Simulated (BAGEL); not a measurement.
# HF/6-31G(d) (density fitting with cc-pvqz-jkfit, spherical functions) run of C3H2N2 (malononitrile)

Aim: the energy change on altering one bond length of C3H2N2 (malononitrile) at HF/6-31G* (density fitting with cc-pvqz-jkfit, spherical functions), from 2 runs. 

The results are computed with BAGEL 1.2.2.

1 further run of the same task is left out (set aside as unsound or not needed).

**Experimental background.**

NIST CCCBDB quotes, for the gas: dipole moment 3.73 D.

The runs below are set against these values where they give the same quantity.

**1. The molecule**

C3H2N2 has 7 atoms, charge 0, and is taken as a singlet. SMILES: `N#CCC#N`. Geometry: relaxed at PBE0-D4/def2-TZVP.

Bond lengths: N1–C2 1.147 Å, C2–C3 1.458 Å, C3–C4 1.458 Å, C4–N5 1.147 Å, C3–H6 1.094 Å, C3–H7 1.094 Å. Angles: N1–C2–C3 178.6°, C2–C3–C4 112.8°, C3–C4–N5 178.6°, C2–C3–H6 109.1°, C2–C3–H7 109.1°, C4–C3–H6 109.1°, C4–C3–H7 109.1°, H6–C3–H7 107.4°.

**2. The energy at HF/6-31G(d) (density fitting with cc-pvqz-jkfit, spherical functions)**

Contents of job.json:

```json
{ "bagel" : [

{
  "title" : "molecule",
  "basis" : "6-31gs.json",
  "df_basis" : "cc-pvqz-jkfit",
  "angstrom" : true,
  "geometry" : [
    { "atom" : "N", "xyz" : [   -0.585650,   -2.221530,    0.657900 ] },
    { "atom" : "C", "xyz" : [   -0.391150,   -1.105540,    0.475580 ] },
    { "atom" : "C", "xyz" : [   -0.162590,    0.319800,    0.272420 ] },
    { "atom" : "C", "xyz" : [    0.648110,    0.600020,   -0.906290 ] },
    { "atom" : "N", "xyz" : [    1.284310,    0.847250,   -1.828590 ] },
    { "atom" : "H", "xyz" : [    0.334090,    0.732850,    1.155760 ] },
    { "atom" : "H", "xyz" : [   -1.127130,    0.827150,    0.173200 ] }
  ]
},
{ "title" : "hf" },
{ "title" : "print", "file" : "orbitals.molden", "orbitals" : true }

]}
```

The basis set 6-31G* is read from a file made from the Basis Set Exchange's data (not shown).

On the command line:

```sh
$ BAGEL_NUM_THREADS=1 BAGEL job.json > job.out
```

Log:

```text
* using 1 threads per process

  ===============================================================
  ===============================================================

  *** Geometry ***

  { "atom" : "N", "xyz" : [     -1.106718,     -4.198083,      1.243251 ] },
  { "atom" : "C", "xyz" : [     -0.739166,     -2.089168,      0.898716 ] },
  { "atom" : "C", "xyz" : [     -0.307251,      0.604334,      0.514799 ] },
  { "atom" : "C", "xyz" : [      1.224750,      1.133873,     -1.712640 ] },
  { "atom" : "N", "xyz" : [      2.426994,      1.601070,     -3.455534 ] },
  { "atom" : "H", "xyz" : [      0.631339,      1.384886,      2.184070 ] },
  { "atom" : "H", "xyz" : [     -2.129967,      1.563087,      0.327301 ] },

  Number of auxiliary basis functions:      632

  Since a DF basis is specified, we compute 2- and 3-index integrals:
    o Being stored without compression. Storage requirement is 0.028 GB

  Number of basis functions:       74
  Number of electrons      :       34

    * METHOD: MOLECULE                             0.38

  *** RHF ***

  === Nuclear Repulsion ===
   125.4947724898

      * DIIS with orbital gradients will be used.

  === RHF iteration (6-31gs.json) ===
      0       -223.28954145          0.02966570           0.06
      1       -223.34223961          0.03116617           0.06
      2       -223.63661313          0.00268538           0.06
      3       -223.64086002          0.00072199           0.06
      4       -223.64119651          0.00019859           0.06
      5       -223.64122829          0.00004955           0.06
      6       -223.64122954          0.00000595           0.06
      7       -223.64122957          0.00000268           0.06
      8       -223.64122957          0.00000079           0.06
      9       -223.64122957          0.00000039           0.06
     10       -223.64122957          0.00000018           0.06
     11       -223.64122957          0.00000008           0.06
     12       -223.64122957          0.00000003           0.06
     13       -223.64122957          0.00000001           0.06
     14       -223.64122957          0.00000001           0.06
    * SCF iteration converged.

    * Permanent dipole moment:
           (    0.566724,    -1.114746,    -0.949597) a.u.

    * METHOD: HF                                   1.05

    * METHOD: PRINT                                0.01

  ===============================================================
```

It took 1.6 s on 1 thread of Arm Neoverse V1, shared host; peak memory 0.12 GiB.

**3. The distorted shape, same level**

Contents of calc.json:

```json
{ "bagel" : [

{
  "title" : "molecule",
  "basis" : "6-31gs.json",
  "df_basis" : "cc-pvqz-jkfit",
  "angstrom" : "true",
  "geometry" : [
    { "atom" : "N", "xyz" : [   -0.991019,   -2.361647,    1.247282 ] },
    { "atom" : "C", "xyz" : [   -0.796519,   -1.245657,    1.064962 ] },
    { "atom" : "C", "xyz" : [   -0.567959,    0.179683,    0.861802 ] },
    { "atom" : "C", "xyz" : [    0.648110,    0.600020,   -0.906290 ] },
    { "atom" : "N", "xyz" : [    1.284310,    0.847250,   -1.828590 ] },
    { "atom" : "H", "xyz" : [   -0.071279,    0.592733,    1.745142 ] },
    { "atom" : "H", "xyz" : [   -1.532499,    0.687033,    0.762582 ] }
  ]
},
{ "title" : "hf" },
{ "title" : "print", "file" : "orbitals.molden", "orbitals" : "true" }

]}
```

The basis set 6-31G* is read from a file made from the Basis Set Exchange's data (not shown).

On the command line:

```sh
$ BAGEL_NUM_THREADS=1 BAGEL calc.json > calc.out
```

Log:

```text
* using 1 threads per process

  ===============================================================
  ===============================================================

  *** Geometry ***

  { "atom" : "N", "xyz" : [     -1.872754,     -4.462866,      2.357021 ] },
  { "atom" : "C", "xyz" : [     -1.505203,     -2.353951,      2.012487 ] },
  { "atom" : "C", "xyz" : [     -1.073287,      0.339552,      1.628570 ] },
  { "atom" : "C", "xyz" : [      1.224750,      1.133873,     -1.712640 ] },
  { "atom" : "N", "xyz" : [      2.426994,      1.601070,     -3.455534 ] },
  { "atom" : "H", "xyz" : [     -0.134698,      1.120103,      3.297840 ] },
  { "atom" : "H", "xyz" : [     -2.896003,      1.298304,      1.441071 ] },

  Number of auxiliary basis functions:      632

  Since a DF basis is specified, we compute 2- and 3-index integrals:
    o Being stored without compression. Storage requirement is 0.028 GB

  Number of basis functions:       74
  Number of electrons      :       34

    * METHOD: MOLECULE                             0.38

  *** RHF ***

  === Nuclear Repulsion ===
   113.7997893618

      * DIIS with orbital gradients will be used.

  === RHF iteration (6-31gs.json) ===
      0       -223.16098509          0.02990593           0.06
      1       -223.17216430          0.03229092           0.06
      2       -223.51137066          0.00306843           0.06
      3       -223.51840265          0.00118768           0.06
      4       -223.51926309          0.00055505           0.06
      5       -223.51945176          0.00018951           0.06
      6       -223.51947978          0.00004994           0.06
      7       -223.51948208          0.00001191           0.06
      8       -223.51948218          0.00000531           0.06
      9       -223.51948220          0.00000309           0.06
     10       -223.51948222          0.00000159           0.06
     11       -223.51948222          0.00000090           0.06
     12       -223.51948222          0.00000037           0.06
     13       -223.51948222          0.00000021           0.06
     14       -223.51948222          0.00000006           0.06
     15       -223.51948222          0.00000002           0.06
     16       -223.51948222          0.00000001           0.06
     17       -223.51948222          0.00000001           0.06
    * SCF iteration converged.

    * Permanent dipole moment:
           (    1.017490,    -0.792258,    -1.589005) a.u.

    * METHOD: HF                                   1.23

    * METHOD: PRINT                                0.01

  ===============================================================
```

Wall time 1.8 s (1 thread of Arm Neoverse V1, shared host); peak memory 0.12 GiB.

**4. Results**

At HF/6-31G* (density fitting with cc-pvqz-jkfit, spherical functions):

| quantity | value |
| --- | --- |
| first shape: total energy | -223.64123 Eh |
| first shape: dipole moment | 3.99 D |
| first shape: HOMO energy | -13.08 eV |
| first shape: LUMO energy | 4.06 eV |
| first shape: HOMO–LUMO gap | 17.14 eV |
| distorted shape: total energy | -223.51948 Eh |
| distorted shape: dipole moment | 5.20 D |
| distorted shape: HOMO energy | -12.92 eV |
| distorted shape: LUMO energy | 0.06 eV |
| distorted shape: HOMO–LUMO gap | 12.98 eV |
| energy change with the C3–C4 bond stretched from 1.458 to 2.187 Å | 3.313 eV |

In words: With the C3–C4 bond stretched from 1.458 to 2.187 Å the energy rises by 3.31 eV (76 kcal/mol). The first shape isn't relaxed at this level, so the change isn't measured from a minimum. The measured dipole moment is 3.73 D (NIST CCCBDB); the computed value is 0.26 D (7 %) too high.
